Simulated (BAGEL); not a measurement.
**NH (imidogen) at NEVPT2(6,5)/6-31G(d) (density fitting with cc-pvqz-jkfit, spherical functions)**

Aim: the vertical electron affinity of NH (imidogen) at NEVPT2(6,5)/6-31G* (density fitting with cc-pvqz-jkfit, spherical functions), from 2 runs. 

The calculation is run with BAGEL 1.2.2.

2 further runs of the same task are left out: 2 set aside as unsound or not needed. Runs told in other sessions of the task aren't counted.

**What is known from experiment.**

Q: What is the bond length?
A: The isotope-independent Born–Oppenheimer equilibrium distance is 103.606721 ± 0.000013 pm, derived from a Dunham analysis of rotational and ro-vibrational data for NH, ¹⁵NH, ND and ¹⁵ND [1].

Q: What are the rotational constants of ¹⁵ND?
A: Millimetre and submillimetre-wave spectroscopy of a discharge in ¹⁵N₂, D₂ and argon, in a cell cooled by liquid nitrogen, gives B₀ = 261083.4809 ± 0.0096 MHz and B₁ = 253597.797 ± 0.024 MHz, with 1σ statistical errors [1]. Zero-point motion places B₀ about 1.4 % below the equilibrium constant, as half the step from B₀ to B₁ shows.

Q: How large is the spin-spin splitting?
A: For ¹⁵ND in v = 0, the same spectra give the electron spin-spin parameter λ₀ = 27544.852 ± 0.022 MHz [1]; the zero-field splitting D is 2λ.

Q: What are the hyperfine constants?
A: In v = 0 of ¹⁵ND, the Fermi contact constants b_F are −26.519 ± 0.020 MHz for ¹⁵N and −10.062 ± 0.021 MHz for D, and the dipolar constants c are 95.154 ± 0.056 MHz and 14.236 ± 0.078 MHz [1]. The deuterium quadrupole coupling eQq is 0.271 ± 0.093 MHz [1], so its 1σ error is about a third of the value.

Q: Where does NH emit?
A: A peak at 336.0 nm in the optical emission of an Ar/H₂/N₂ hollow cathode discharge is attributed, with reference to earlier work, to the A ³Π–X ³Σ⁻ band [2]. It is the position of an emission band, not a vertical excitation energy.

Sources

[1] "The rotational spectrum of $^{15}$ND. Isotopic-independent Dunham-type analysis of the imidogen radical" (2018, arXiv:1811.02370)
[2] "Generation of Ammonia in a Pulsed Hollow Cathode Discharge Operated in an Ar/H2/N2 Gas Mixture Detected by Fourier Transform Infrared" (2024, doi:10.1021/acssuschemeng.4c08054)

The runs below aren't set against these values.

**1. Starting point**

The species is NH (2 atoms), meant as a triplet with charge 0. SMILES: `[NH]`. Geometry: the measured bond length.

Bond lengths: N1–H2 1.036 Å.

**2. A single-point energy at NEVPT2(6,5)/6-31G(d) (density fitting with cc-pvqz-jkfit, spherical functions)**

File job.json:

```json
{ "bagel": [

{
  "title": "molecule",
  "basis": "6-31gs.json",
  "df_basis": "cc-pvqz-jkfit",
  "angstrom": true,
  "geometry": [
    { "atom": "N", "xyz": [    0.000000,    0.000000,    0.000000 ] },
    { "atom": "H", "xyz": [    0.000000,    0.000000,    1.036210 ] }
  ]
},
{ "title": "hf" },
{ "title": "casscf", "nstate": 1, "nact": 5, "nclosed": 1, "nspin": 2, "maxiter": 200, "natocc": true },
{ "title": "nevpt2", "nstate": 1, "nact": 5, "nclosed": 1, "nspin": 2, "maxiter": 200, "natocc": true, "ncore": 1 },
{ "title": "print", "file": "orbitals.molden", "orbitals": true }

]}
```

The basis set 6-31G* is read from a file made from the Basis Set Exchange's data (not shown).

Started as:

```bash
$ BAGEL_NUM_THREADS=1 BAGEL job.json > job.out
```

Standard output:

```text
* using 1 threads per process

  ===============================================================
  ===============================================================

  *** Geometry ***

  { "atom" : "N", "xyz" : [      0.000000,      0.000000,      0.000000 ] },
  { "atom" : "H", "xyz" : [      0.000000,      0.000000,      1.958153 ] },

  Number of auxiliary basis functions:      157

  Since a DF basis is specified, we compute 2- and 3-index integrals:
    o Being stored without compression. Storage requirement is 0.000 GB

  Number of basis functions:       16
  Number of electrons      :        8

    * METHOD: MOLECULE                             0.01

  *** RHF ***

  === Nuclear Repulsion ===
     3.5747970727

      * DIIS with orbital gradients will be used.

  === RHF iteration (6-31gs.json) ===
      0        -54.83370723          0.02516066           0.00
      1        -54.84787586          0.00499350           0.00
      2        -54.84884425          0.00146361           0.00
[... 5 lines of this table left out ...]
      8        -54.84891734          0.00000001           0.00
    * SCF iteration converged.

    * Permanent dipole moment:
           (    0.000000,     0.000000,    -0.705962) a.u.

    * METHOD: HF                                   0.02

  ---------------------------
      CASSCF calculation
  ---------------------------

    * nstate   :      1
    * nclosed  :      1
    * nact     :      5
    * nvirt    :     10
  === CASSCF iteration (6-31gs.json) ===

    * Using the second-order algorithm

      0  0       -54.92851862     4.56e-02      0.00

      1  0       -54.97109387     9.96e-03      0.01
[... 19 lines of this table left out ...]
     11  0       -54.97790230     3.60e-09      0.00

    * Second-order optimization converged. *

     guess   0:   closed 11...                open ..11.

  === FCI iteration ===

      0  0       -54.95112814     2.99e-02      0.00
      1  0       -54.97701653     5.42e-03      0.00
      2  0       -54.97785456     1.08e-03      0.00
[... 5 lines of this table left out ...]
      8  0 *     -54.97790230     3.15e-15      0.00

     * ci vector, state   0, <S^2> = 2.0000
       22aa.     0.9914727531
       2.aa2    -0.1031509542

    * METHOD: CASSCF                               0.06

    * freezing 1 orbital

  === DF-NEVPT2 calculation ===

    * 3-index integral transformation done
    * assembly done

      NEVPT2 correlation energy:   -0.0810595144      0.00

          (+0)      0.0000000000
          (+0)'     0.0000000000
          (+1)      0.0000000000
          (+1)'     0.0000000000
          (+2)      0.0000000000
          (-1)      0.0000000000
          (-1)'    -0.0430974625
          (-2)     -0.0379620519

      NEVPT2 total energy:        -55.0589618161

    * METHOD: NEVPT2                               0.03

    * METHOD: PRINT                                0.00

  ===============================================================
```

Run time: 0.28 s. Hardware: 1 thread of Arm Neoverse V2, shared host.

**3. The doublet anion at the same level**

File input.json:

```json
{ "bagel" : [

{
  "title" : "molecule",
  "basis" : "6-31gs.json",
  "df_basis" : "cc-pvqz-jkfit",
  "angstrom" : true,
  "geometry" : [
    { "atom" : "N", "xyz" : [       0.000000,       0.000000,       0.000000 ] },
    { "atom" : "H", "xyz" : [       0.000000,       0.000000,       1.036210 ] }
  ]
},

{
  "title" : "hf"
},

{
  "title" : "casscf",
  "nstate" : 1,
  "nact" : 5,
  "nclosed" : 1,
  "charge" : -1,
  "nspin" : 1,
  "maxiter" : 200,
  "natocc" : true
},

{
  "title" : "nevpt2",
  "nstate" : 1,
  "nact" : 5,
  "nclosed" : 1,
  "charge" : -1,
  "nspin" : 1,
  "maxiter" : 200,
  "natocc" : true,
  "ncore" : 1
},

{
  "title" : "print",
  "file" : "orbitals.molden",
  "orbitals" : true
}

]}
```

The basis set 6-31G* is read from a file made from the Basis Set Exchange's data (not shown).

Started as:

```bash
$ BAGEL_NUM_THREADS=1 BAGEL input.json > input.out
```

Standard output:

```text
* using 1 threads per process

  ===============================================================
  ===============================================================

  *** Geometry ***

  { "atom" : "N", "xyz" : [      0.000000,      0.000000,      0.000000 ] },
  { "atom" : "H", "xyz" : [      0.000000,      0.000000,      1.958153 ] },

  Number of auxiliary basis functions:      157

  Since a DF basis is specified, we compute 2- and 3-index integrals:
    o Being stored without compression. Storage requirement is 0.000 GB

  Number of basis functions:       16
  Number of electrons      :        8

    * METHOD: MOLECULE                             0.01

  *** RHF ***

  === Nuclear Repulsion ===
     3.5747970727

      * DIIS with orbital gradients will be used.

  === RHF iteration (6-31gs.json) ===
      0        -54.83370723          0.02516066           0.00
      1        -54.84787586          0.00499350           0.00
      2        -54.84884425          0.00146361           0.00
[... 5 lines of this table left out ...]
      8        -54.84891734          0.00000001           0.00
    * SCF iteration converged.

    * Permanent dipole moment:
           (    0.000000,     0.000000,    -0.705962) a.u.

    * METHOD: HF                                   0.02

  ---------------------------
      CASSCF calculation
  ---------------------------

    * nstate   :      1
    * nclosed  :      1
    * nact     :      5
    * nvirt    :     10
  === CASSCF iteration (6-31gs.json) ===

    * Using the second-order algorithm

      0  0       -54.84827831     4.77e-02      0.00

      1  0       -54.87732268     5.08e-03      0.01
[... 27 lines of this table left out ...]
     15  0       -54.87846032     6.85e-09      0.00

    * Second-order optimization converged. *

     guess   0:   closed 111..                open ...1.

  === FCI iteration ===

      0  0       -54.85623653     2.69e-02      0.00
      1  0       -54.87795800     4.06e-03      0.00
      2  0       -54.87845022     4.58e-04      0.00
[... 6 lines of this table left out ...]
      9  0 *     -54.87846032     1.66e-15      0.00

     * ci vector, state   0, <S^2> = 0.7500
       222a.    -0.9928164565
       22.a2    -0.1078070797

    * METHOD: CASSCF                               0.08

    * freezing 1 orbital

  === DF-NEVPT2 calculation ===

    * 3-index integral transformation done
    * assembly done

      NEVPT2 correlation energy:   -0.1082378370      0.00

          (+0)      0.0000000000
          (+0)'     0.0000000000
          (+1)      0.0000000000
          (+1)'     0.0000000000
          (+2)      0.0000000000
          (-1)      0.0000000000
          (-1)'    -0.0410410651
          (-2)     -0.0671967719

      NEVPT2 total energy:        -54.9866981587

    * METHOD: NEVPT2                               0.03

    * METHOD: PRINT                                0.00

  ===============================================================
```

Wall time 0.28 s (1 thread of Arm Neoverse V2, shared host).

**4. What came out**

At NEVPT2(6,5)/6-31G* (density fitting with cc-pvqz-jkfit, spherical functions), 1 core orbital frozen:

| quantity | value |
| --- | --- |
| triplet NH: total energy | -55.05896 Eh |
| doublet anion: total energy | -54.98670 Eh |
| vertical electron affinity (to the doublet anion) | -1.966 eV |

In words: The anion lies 1.97 eV (190 kJ/mol) above the neutral: the electron isn't bound at this level, and such a value depends on the basis. Without diffuse functions anions come out too high.
